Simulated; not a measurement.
According to PBE (plane waves, PAW), MgSe in the rock salt structure (Fm-3m) relaxes to a = 5.508 Å. Mg has 6 nearest neighbours from 2.75 Å (octahedral); Se has 6 nearest neighbours from 2.75 Å (octahedral). Against the elements it lies at -1.24 eV/atom, with no fitted shifts.

It is gapped at this level: 1.77 eV (indirect). The valence maximum lies at Γ and the conduction minimum at X (3 equivalent valleys). HSE06 on the same cell gives 2.62 eV. Gap from PBE with spin–orbit coupling: 1.63 eV. The electron mass is 0.24, 0.24, 0.48 mₑ (principal values).

The bulk modulus is 60.6 GPa. Bader charges are Mg +1.64, Se -1.64 e.

Measured, for comparison: a (Å) 5.460 [room temperature; as given in M J Lucero, T M Henderson, G E Scuseria, Journal of Physics Condensed Matter (2012), arXiv:1111.4515] against 5.508; ΔH_f (eV/atom) -1.52 [room temperature; 298 K; as given in Yubo Zhang, Daniil A. Kitchaev, Julia Yang et al., npj Computational Materials (2018), doi:10.1038/s41524-018-0065-z] against -1.24. The calculation is for a static lattice.

Symmetry was held in the PBE relaxation. The volume moved by -28 % from the start of the relaxation. The references are the lowest solids computed at this level, not always the standard phases. Scalar-relativistic: spin–orbit coupling is off unless named, which matters more the heavier the elements.

Potentials: the later of the program's two PAW sets.
